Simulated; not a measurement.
Data sheet: LaCuSeO (DFT)

LaCuSeO:
```xyz
8
Lattice="4.0162 0.0000 0.0000 0.0000 4.0162 0.0000 0.0000 0.0000 8.6375" Properties=species:S:1:pos:R:3 pbc="T T T"
La     0.0000     2.0081     7.4047
La     2.0081     0.0000     1.2328
Cu     2.0081     2.0081     4.3188
Cu     0.0000     0.0000     4.3188
Se     0.0000     2.0081     2.8626
Se     2.0081     0.0000     5.7749
O      2.0081     2.0081     0.0000
O      0.0000     0.0000     0.0000
```

Space group P4/nmm (No. 129); conventional cell a = 4.016 Å, b = 4.016 Å, c = 8.638 Å, α = 90.00°, β = 90.00°, γ = 90.00°.

Method: the unnamed program at the PBEsol level (PAW). Geometry: relaxed at this level of theory. Other levels are named where they apply.

### Cell and energy

```json
{
 "volume_per_atom": "17.42 Å³",
 "density": "7.09 g/cm³",
 "Formation energy from the elements (no fitted shifts)": "-2.03 eV/atom"
}
```

### Electronic structure

```json
{
 "band_gap": "1.42 eV (direct)",
 "valence_band_maximum": "at Γ",
 "conduction_band_minimum": "at Γ",
 "electron_effective_mass": "0.39, 0.39, 4.8 mₑ (principal values)",
 "Electron effective mass with spin–orbit coupling": "0.39, 0.39, 4.8 mₑ (principal values)",
 "Hole effective mass, band 1 of 2 at the edge": "2.1 along x, 1.6 along z (mₑ)",
 "Hole effective mass, band 2 of 2 at the edge": "0.22 along x, 1.6 along z (mₑ)",
 "Hole effective mass with spin–orbit coupling": "0.36, 0.36, 1.5 mₑ (principal values)",
 "HSE06 gap on the PBEsol cell": "2.65 eV",
 "Gap with spin–orbit coupling": "1.35 eV"
}
```

### Mechanics

```json
{
  "Bulk modulus (Birch–Murnaghan fit)": "83.6 GPa",
  "Pressure derivative B′": "4.7",
  "Elastic constants (relaxed ions, GPa)": "C11 = 177, C12 = 49.3, C13 = 60.5, C33 = 101, C44 = 27.8, C66 = 46.0",
  "mechanical_stability": "stable (all eigenvalues of C positive)",
  "hill_bulk_and_shear_moduli": "85.9 and 37.1 GPa",
  "Young's modulus": "97.3 GPa",
  "Poisson's ratio": "0.31",
  "debye_temperature_from_the_elastic_constants": "294 K"
}
```

### Dielectric response

```json
{
 "Electronic dielectric constant ε∞ (DFPT)": "8.81 (xx = yy), 7.36 (zz)",
 "Static dielectric constant ε0 (ions relaxed, cell fixed)": "21.7 (xx = yy), 18.0 (zz)",
 "Born charges (a third of the trace)": "La +4.80, Cu +0.79, Se -2.23, O -3.37 e"
}
```

### Phonons

```json
{
 "Highest zone-centre frequency (without LO–TO term)": "438 cm^-1",
 "zone_centre_stability": "no imaginary mode at Γ",
 "dynamical_stability_on_the_path": "stable (no imaginary branch)",
 "zero_point_energy": "34.8 meV/atom",
 "Vibrational entropy at 300 K": "34.2 J/(K·mol of atoms)"
}
```

Measured values beside these (the calculation is for a static lattice, so differences also hold thermal and zero-point effects unless the basis says static lattice):

| quantity | measured | PBEsol | basis and source |
|---|---|---|---|
| gap (eV) | 2.80 | 1.42 (1.35 with spin–orbit coupling); HSE06 2.65 | optical gap; temperature not stated; as given in Jiangang He, Cesare Franchini, Journal of Physics Condensed Matter (2017), arXiv:1706.08159 |

The first step of the workflow began from a Materials Project structure, measured or hypothetical; the Crystallography Open Database files this formula in space group No. 129, but the cells were not matched. Whether it is the stable phase at ambient conditions was not checked. The PBEsol relaxation kept the symmetry of its start. The run is not spin-polarised. No Hubbard U is applied. The references are the lowest solids computed at this level, not always the standard phases (solids in place of the gases). Scalar-relativistic: spin–orbit coupling is off unless named, which matters more the heavier the elements.

Potentials: the later of the program's two PAW sets.
